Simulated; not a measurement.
# SiH5 (doublet): correlated methods under varied settings at distance Si1–H5 along a hydrogen transfer = 1.785 Å

Aim: run SiH5 (doublet) at one geometry under a spread of methods and options, and see what each costs and gives.

Computed with an electronic-structure code, Gaussian basis. Level: the settings change from run to run.

11 further runs of the same task are left out: 1 for a mislabelled method, 8 that didn't finish, 2 set aside as unsound or not needed.

## (1) The system

The geometry derives from fragments relaxed apart (PBE0/def2-TZVP) and kept rigid, so it is no stationary point. A hydrogen atom is moved between rigid fragments.

6 atoms, charge 0, spin multiplicity 2.

Atoms are counted from 1 here; the program's logs count them from 0.

Bond lengths: Si1–H2 1.485 Å, Si1–H3 1.485 Å, Si1–H4 1.485 Å, H5–H6 0.745 Å. Angles: H2–Si1–H3 109.5°, H2–Si1–H4 109.5°, H3–Si1–H4 109.5°.

As a file:

```
atom    x (Å)    y (Å)    z (Å)
 Si1  -0.0861   0.0000   0.0000
  H2  -0.5810   1.3997   0.0000
  H3  -0.5810  -0.6999   1.2122
  H4  -0.5810  -0.6999  -1.2122
  H5   1.6989   0.0000   0.0000
  H6   2.4439   0.0000   0.0000
```

## (2) MRCISD+Q(3,8)/6-31G*

in.yaml

```yaml
crystal:
  periodic: [false, false, false]
  atoms:
    - {symbol: Si, position_ang: [-0.086124, 0.000000, 0.000000]}
    - {symbol: H, position_ang: [-0.580995, 1.399708, 0.000000]}
    - {symbol: H, position_ang: [-0.580995, -0.699854, 1.212183]}
    - {symbol: H, position_ang: [-0.580995, -0.699854, -1.212183]}
    - {symbol: H, position_ang: [1.698876, 0.000000, 0.000000]}
    - {symbol: H, position_ang: [2.443876, 0.000000, 0.000000]}
basis:
  gaussian: {orbitals: "6-31G*"}
magnetization: {spin_polarized: false, initial_magnetization: 1}
correlation: {method: fic_mrcisd_q, electrons: outside_noble_gas, active_space: {window: {electrons: 3, orbitals: 8}}}
```

Launch:

```sh
$ dft run in.yaml --threads 1 --pin off --events-out ev --progress --plain --max-ram 2393MiB
```

Log:

```text
Functional definition: HF
  name "HF"
  cite "Fock, Z. Phys. 61, 126 (1930) doi:10.1007/BF01340294"
  parent pbe
  exchange = exact_x
  correlation = 0
325 factors; integrals over basis functions are off by at most 9.2e-4 eV
mean field evaluation 1: about -7936.6830 eV, gradient 9.2e0 eV
mean field evaluation 2: about -7936.7055 eV, gradient 9.3e0 eV
mean field evaluation 4: about -7937.2997 eV, gradient 4.5e-1 eV
mean field evaluation 8: about -7937.3028 eV, gradient 3.4e-2 eV
mean field -7937.30284519 eV, -291.6904994636 hartree, gradient 2.1e-6 eV, S^2 0.750000; 0 other end points of the search recorded, 0 dependent functions left out
reference -7937.30284519 eV, -291.6904994636 hartree; 10, 9 occupied and 19, 20 virtual orbitals, 325 factors
state -7937.99638247 eV, -291.7159864886 hartree
contracted CI cycle   1: correlation 0.00000000 eV, 0.0000000000 hartree, residual 1.15e1 eV
contracted CI cycle   2: correlation -2.41736783 eV, -0.0888366292 hartree, residual 2.45e0 eV
contracted CI cycle   3: correlation -2.55149664 eV, -0.0937657720 hartree, residual 8.21e-1 eV
contracted CI cycle   4: correlation -2.56602451 eV, -0.0942996615 hartree, residual 2.48e-1 eV
contracted CI cycle   5: correlation -2.56724979 eV, -0.0943446898 hartree, residual 8.36e-2 eV
contracted CI cycle   6: correlation -2.56738771 eV, -0.0943497581 hartree, residual 3.04e-2 eV
contracted CI cycle   7: correlation -2.56740579 eV, -0.0943504225 hartree, residual 1.09e-2 eV
contracted CI cycle   8: correlation -2.56740786 eV, -0.0943504987 hartree, residual 4.02e-3 eV
contracted CI cycle   9: correlation -2.56740814 eV, -0.0943505087 hartree, residual 1.43e-3 eV
state -7937.99638247 eV, -291.7159864886 hartree; corrected -7940.71982668 eV, -291.8160712172 hartree
Total energy: -7940.71982668 eV, -291.8160712172 hartree
```

Wall time 4.2 s (1 thread of Arm Neoverse N1, shared host).

From the report: 120 determinants; active occupations 1.97, 1.00, 0.02, 0.01, 0.00, 0.00, 0.00, 0.00.

## (3) MRCISD+Q(relaxed)(7,4)/def2-mTZVP

Changes to in.yaml since step 2:

```diff
@@ -10,4 +10,4 @@
 basis:
-  gaussian: {orbitals: "6-31G*"}
+  gaussian: {orbitals: def2-mTZVP, fitting: {mean_field: def2-universal-jkfit}}
 magnetization: {spin_polarized: false, initial_magnetization: 1}
-correlation: {method: fic_mrcisd_q, electrons: outside_noble_gas, active_space: {window: {electrons: 3, orbitals: 8}}}
+correlation: {method: fic_mrcisd_q_relaxed, electrons: outside_noble_gas, active_space: {window: {electrons: 7, orbitals: 4}, states: [{multiplicity: 2, weights: [1, 1]}], root: 0}}
```

The command is unchanged.

Log (excerpt; [...] marks lines left out):

```text
Functional definition: HF
  name "HF"
  cite "Fock, Z. Phys. 61, 126 (1930) doi:10.1007/BF01340294"
  parent pbe
[...]
218 factors; integrals over basis functions are off by at most 6.5e-1 eV
[...]
mean field -7937.84288105 eV, -291.7103454155 hartree, gradient 1.0e-6 eV, S^2 0.750000; 0 other end points of the search recorded, 0 dependent functions left out
reference -7937.84288105 eV, -291.7103454155 hartree; 10, 9 occupied and 27, 28 virtual orbitals, 218 factors
state -7937.56680999 eV, -291.7001999910 hartree
state -7930.84195264 eV, -291.4530660417 hartree
contracted CI cycle   1: correlation 0.00000000 eV, 0.0000000000 hartree, residual 1.38e1 eV
contracted CI cycle   2: correlation -3.26530851 eV, -0.1199978745 hartree, residual 2.72e0 eV
contracted CI cycle   3: correlation -3.42199240 eV, -0.1257559011 hartree, residual 7.69e-1 eV
contracted CI cycle   4: correlation -3.43355208 eV, -0.1261807117 hartree, residual 2.23e-1 eV
[...]
contracted CI cycle   6: correlation -3.90348590 eV, -0.1434504608 hartree, residual 6.27e-1 eV
contracted CI cycle   7: correlation -3.90438326 eV, -0.1434834382 hartree, residual 1.22e-1 eV
contracted CI cycle   8: correlation -3.90487274 eV, -0.1435014263 hartree, residual 6.06e-2 eV
contracted CI cycle   9: correlation -3.90502305 eV, -0.1435069503 hartree, residual 3.60e-2 eV
contracted CI cycle  10: correlation -3.90506371 eV, -0.1435084444 hartree, residual 1.57e-2 eV
contracted CI cycle  11: correlation -3.90506962 eV, -0.1435086616 hartree, residual 6.04e-3 eV
contracted CI cycle  12: correlation -3.90507029 eV, -0.1435086863 hartree, residual 2.37e-3 eV
contracted CI cycle  13: correlation -3.90507055 eV, -0.1435086959 hartree, residual 2.54e-3 eV
contracted CI cycle  14: correlation -3.90507045 eV, -0.1435086922 hartree, residual 8.13e-4 eV
state -7930.84195264 eV, -291.4530660417 hartree; corrected -7935.21949474 eV, -291.6139377468 hartree
WARN: 2 active orbitals are nearly empty or full. The corrections depend on them more than the energy does, and are more stable in an active space without them
Total energy: -7941.30013934 eV, -291.8373973143 hartree
```

Wall time 1.1 s (1 thread of Arm Neoverse N1, shared host).

From the report: 4 determinants; active occupations (of the averaged states) 2.00, 2.00, 1.50, 1.50. The report marks this result as in doubt.

## (4) BCCD(T) on ROHF/6-31G

Changes to in.yaml since step 3:

```diff
@@ -10,4 +10,5 @@
 basis:
-  gaussian: {orbitals: def2-mTZVP, fitting: {mean_field: def2-universal-jkfit}}
+  gaussian: {orbitals: 6-31G}
 magnetization: {spin_polarized: false, initial_magnetization: 1}
-correlation: {method: fic_mrcisd_q_relaxed, electrons: outside_noble_gas, active_space: {window: {electrons: 7, orbitals: 4}, states: [{multiplicity: 2, weights: [1, 1]}], root: 0}}
+correlation: {method: bccd_t, electrons: valence}
+scf: {lower_state_search: light}
```

The command is unchanged.

Log (excerpt; [...] marks lines left out):

```text
Functional definition: HF
  name "HF"
  cite "Fock, Z. Phys. 61, 126 (1930) doi:10.1007/BF01340294"
  parent pbe
[...]
300 factors; integrals over basis functions are off by at most 9.0e-4 eV
[...]
mean field -7936.23357936 eV, -291.6512046692 hartree, gradient 6.4e-6 eV, S^2 0.750000; 0 other end points of the search recorded, 0 dependent functions left out
[...]
5 core orbitals not correlated: weight in the atoms' cores, before any rotation towards them, 1.000 or more for the frozen orbitals, at most 0.000 for the correlated occupied ones
reference -7936.23357936 eV, -291.6512046692 hartree; 5, 4 occupied and 13, 14 virtual orbitals, 300 factors
second order -1.87738257 eV of doubles, -0.05451095 eV of singles
cycle   1  -2.44077021 eV  change   -5.1e-1 eV  update   5.7e-2
[...]
cycle   9  -2.67414282 eV  change    8.1e-6 eV  update   6.5e-6
perturbative correction -0.02645568 eV, -0.0009722282 hartree
Total energy: -7938.93417786 eV, -291.7504498336 hartree
```

Wall time 0.81 s (1 thread of Arm Neoverse N1, shared host).

From the report: correlation -2.7006 eV; largest double amplitude 0.04.

## (5) CISD/def2-SVPD

Changes to in.yaml since step 4:

```diff
@@ -10,5 +10,5 @@
 basis:
-  gaussian: {orbitals: 6-31G}
+  gaussian: {orbitals: def2-SVPD}
 magnetization: {spin_polarized: false, initial_magnetization: 1}
-correlation: {method: bccd_t, electrons: valence}
-scf: {lower_state_search: light}
+correlation: {active_space: {ras: {orbitals: [4, 1, 54], electrons: 9, max_holes: 2, max_particles: 2}, fixed_orbitals: true}}
+accuracy: high
```

Launched as before.

Log:

```text
Functional definition: HF
  name "HF"
  cite "Fock, Z. Phys. 61, 126 (1930) doi:10.1007/BF01340294"
  parent pbe
  exchange = exact_x
  correlation = 0
1213 factors; integrals over basis functions are off by at most 3.7e-9 eV
mean field evaluation 1: about -7934.7775 eV, gradient 9.8e0 eV
mean field evaluation 2: about -7934.7792 eV, gradient 9.8e0 eV
mean field evaluation 4: about -7935.4705 eV, gradient 5.8e-1 eV
mean field evaluation 8: about -7935.4748 eV, gradient 5.0e-5 eV
mean field -7935.47476942 eV, -291.6233189182 hartree, gradient 8.3e-8 eV, S^2 0.750000; 0 other end points of the search recorded, 0 dependent functions left out
reference -7935.47476942 eV, -291.6233189182 hartree; 10, 9 occupied and 54, 55 virtual orbitals, 1213 factors
state -7939.92568709 eV, -291.7868871256 hartree
Total energy: -7939.92568709 eV, -291.7868871256 hartree
```

Run time: 6.5 s. Hardware: 1 thread of Arm Neoverse N1, shared host.

From the report: 62,912 determinants.

## (6) CCSD(T) on ROHF/def2-mTZVP

Changes to in.yaml since step 5:

```diff
@@ -10,5 +10,6 @@
 basis:
-  gaussian: {orbitals: def2-SVPD}
+  gaussian: {orbitals: def2-mTZVP}
 magnetization: {spin_polarized: false, initial_magnetization: 1}
-correlation: {active_space: {ras: {orbitals: [4, 1, 54], electrons: 9, max_holes: 2, max_particles: 2}, fixed_orbitals: true}}
-accuracy: high
+correlation: {method: ccsd_t, electrons: valence}
+scf: {omitted_lower_state_checks: [cluster_reference]}
+output: {forces: true}
```

Same command.

Log (excerpt; [...] marks lines left out):

```text
Functional definition: HF
  name "HF"
  cite "Fock, Z. Phys. 61, 126 (1930) doi:10.1007/BF01340294"
  parent pbe
[...]
366 factors; integrals over basis functions are off by at most 1.2e-3 eV
[...]
mean field -7937.84292857 eV, -291.7103471618 hartree, gradient 1.2e-6 eV, S^2 0.750000; 0 other end points of the search recorded, 0 dependent functions left out
5 core orbitals not correlated: weight in the atoms' cores, before any rotation towards them, 1.000 or more for the frozen orbitals, at most 0.000 for the correlated occupied ones
reference -7937.84292857 eV, -291.7103471618 hartree; 5, 4 occupied and 27, 28 virtual orbitals, 366 factors
second order -2.51408990 eV of doubles, -0.06447424 eV of singles
cycle   1  -3.10863531 eV  change   -5.3e-1 eV  update   6.1e-2
[...]
cycle  10  -3.37053561 eV  change   -1.7e-6 eV  update   2.6e-6
perturbative correction -0.06690946 eV, -0.0024588772 hartree
[...]
Total energy: -7941.28037364 eV, -291.8366709382 hartree
Atom 0 at    -0.086124     0.000000     0.000000 Å, force    -1.829359    -0.000004     0.000000 eV/Å
Atom 1 at    -0.580995     1.399708     0.000000 Å, force    -0.004335     0.140388     0.000000 eV/Å
Atom 2 at    -0.580995    -0.699854     1.212183 Å, force    -0.004334    -0.070192     0.121575 eV/Å
Atom 3 at    -0.580995    -0.699854    -1.212183 Å, force    -0.004334    -0.070192    -0.121575 eV/Å
Atom 4 at     1.698876     0.000000     0.000000 Å, force    -0.526289     0.000000    -0.000000 eV/Å
Atom 5 at     2.443876     0.000000     0.000000 Å, force     2.368650     0.000000     0.000000 eV/Å
Dipole moment:     0.096931     0.000000     0.000000 e Å
Checks for a lower state left out: cluster_reference
```

Wall time 2.1 s (1 thread of Arm Neoverse N1, shared host).

From the report: correlation -3.4374 eV; T1 0.020; largest double amplitude 0.03.

## (7) BCCD on ROHF/cc-pVDZ

Changes to in.yaml since step 6:

```diff
@@ -10,6 +10,5 @@
 basis:
-  gaussian: {orbitals: def2-mTZVP}
+  gaussian: {orbitals: cc-pVDZ}
 magnetization: {spin_polarized: false, initial_magnetization: 1}
-correlation: {method: ccsd_t, electrons: valence}
-scf: {omitted_lower_state_checks: [cluster_reference]}
-output: {forces: true}
+correlation: {method: bccd, electrons: valence}
+accuracy: high
```

Same command.

Log (excerpt; [...] marks lines left out):

```text
Functional definition: HF
  name "HF"
  cite "Fock, Z. Phys. 61, 126 (1930) doi:10.1007/BF01340294"
  parent pbe
[...]
939 factors; integrals over basis functions are off by at most 3.9e-9 eV
[...]
mean field -7937.86146477 eV, -291.7110283545 hartree, gradient 3.1e-8 eV, S^2 0.750000; 0 other end points of the search recorded, 0 dependent functions left out
5 core orbitals not correlated: weight in the atoms' cores, before any rotation towards them, 1.000 or more for the frozen orbitals, at most 0.000 for the correlated occupied ones
reference -7937.86146477 eV, -291.7110283545 hartree; 5, 4 occupied and 33, 34 virtual orbitals, 939 factors
second order -3.54271926 eV of doubles, -0.06339216 eV of singles
cycle   1  -4.31595031 eV  change   -7.1e-1 eV  update   5.9e-2
[...]
cycle  20  -4.55276365 eV  change  -1.5e-10 eV  update  5.3e-10
Total energy: -7942.41422841 eV, -291.8783393325 hartree
```

It took 3.4 s on 1 thread of Arm Neoverse N1, shared host.

From the report: correlation -4.5528 eV; largest double amplitude 0.03.

## (8) NEVPT2(11,8)/6-31G

Changes to in.yaml since step 7:

```diff
@@ -10,5 +10,6 @@
 basis:
-  gaussian: {orbitals: cc-pVDZ}
+  gaussian: {orbitals: 6-31G}
 magnetization: {spin_polarized: false, initial_magnetization: 1}
-correlation: {method: bccd, electrons: valence}
+correlation: {method: sc_nevpt2, electrons: all, active_space: {window: {electrons: 11, orbitals: 8}, states: [{multiplicity: 2, weights: [1, 1, 1]}, {multiplicity: 4, weights: [1]}], root: 2}}
 accuracy: high
+output: {forces: true}
```

Same command.

Log (excerpt; [...] marks lines left out):

```text
Functional definition: HF
  name "HF"
  cite "Fock, Z. Phys. 61, 126 (1930) doi:10.1007/BF01340294"
  parent pbe
[...]
534 factors; integrals over basis functions are off by at most 4.0e-9 eV
[...]
mean field -7936.23368603 eV, -291.6512085893 hartree, gradient 2.6e-8 eV, S^2 0.750000; 0 other end points of the search recorded, 0 dependent functions left out
reference -7936.23368603 eV, -291.6512085893 hartree; 10, 9 occupied and 13, 14 virtual orbitals, 534 factors
state -7936.47695115 eV, -291.6601484175 hartree
state -7931.04386597 eV, -291.4604862199 hartree
state -7930.79010752 eV, -291.4511607689 hartree
state -7936.47695115 eV, -291.6601484175 hartree; corrected -7938.12004765 eV, -291.7205311001 hartree
state -7931.04386597 eV, -291.4604862199 hartree; corrected -7932.63455084 eV, -291.5189428106 hartree
state -7930.79010752 eV, -291.4511607689 hartree; corrected -7932.47563360 eV, -291.5131027098 hartree
state -7927.53388299 eV, -291.3314967245 hartree
state -7927.53388299 eV, -291.3314967245 hartree; corrected -7929.19159855 eV, -291.3924166477 hartree
WARN: 1 active orbitals are nearly empty or full. The corrections depend on them more than the energy does, and are more stable in an active space without them
[...]
Total energy: -7932.47563360 eV, -291.5131027098 hartree
Atom 0 at    -0.086124     0.000000     0.000000 Å, force     0.843823    -2.306261     0.000000 eV/Å
Atom 1 at    -0.580995     1.399708     0.000000 Å, force    -0.806402     0.585206     0.000000 eV/Å
Atom 2 at    -0.580995    -0.699854     1.212183 Å, force    -0.090114     0.795395     1.303576 eV/Å
Atom 3 at    -0.580995    -0.699854    -1.212183 Å, force    -0.090114     0.795395    -1.303576 eV/Å
Atom 4 at     1.698876     0.000000     0.000000 Å, force     0.204825     0.342723    -0.000000 eV/Å
Atom 5 at     2.443876     0.000000     0.000000 Å, force    -0.062019    -0.212458     0.000000 eV/Å
Dipole moment:     0.333122     0.260218     0.000000 e Å
```

Run time: 18 s. Hardware: 1 thread of Arm Neoverse N1, shared host.

From the report: 776 determinants; active occupations (of the averaged states) 2.00, 2.00, 1.99, 1.99, 1.73, 0.52, 0.51, 0.26. The report marks this result as in doubt.

## (9) The runs in one table

Where basis and cores are those of an earlier FCI/6-31G run (-7938.9455 eV), and the state is the same kind, the miss against it is given. † marks a result that the program doubts.

```
                                                          level         correlated  functions  energy (eV)  from FCI (meV)    time
                                           MRCISD+Q(3,8)/6-31G*  outside noble gas         29   -7940.7198                   4.2 s
MRCISD+Q(relaxed)(7,4)/def2-mTZVP (lowest root of an average) †  outside noble gas         37   -7941.3001                   1.1 s
                                          BCCD(T) on ROHF/6-31G            valence         23   -7938.9342            11.3  0.81 s
                                                 CISD/def2-SVPD  outside noble gas         64   -7939.9257                   6.5 s
                                     CCSD(T) on ROHF/def2-mTZVP            valence         37   -7941.2804                   2.1 s
                                           BCCD on ROHF/cc-pVDZ            valence         43   -7942.4142                   3.4 s
            NEVPT2(11,8)/6-31G (excited root 2 of an average) †                all         23   -7932.4756                    18 s
```

## (10) Outcome

| quantity | value |
| --- | --- |
| runs | 7 |
| quickest | BCCD(T) on ROHF/6-31G, 0.81 s |
| slowest | NEVPT2(11,8)/6-31G (excited root 2 of an average) †, 18 s |

**Reading.** Total energies in different bases, with other cores or another treatment of relativity can't be set against each other. NEVPT2(11,8)/6-31G (excited root 2 of an average) † took 22 times as long as BCCD(T) on ROHF/6-31G; the jobs differ in more than the method.
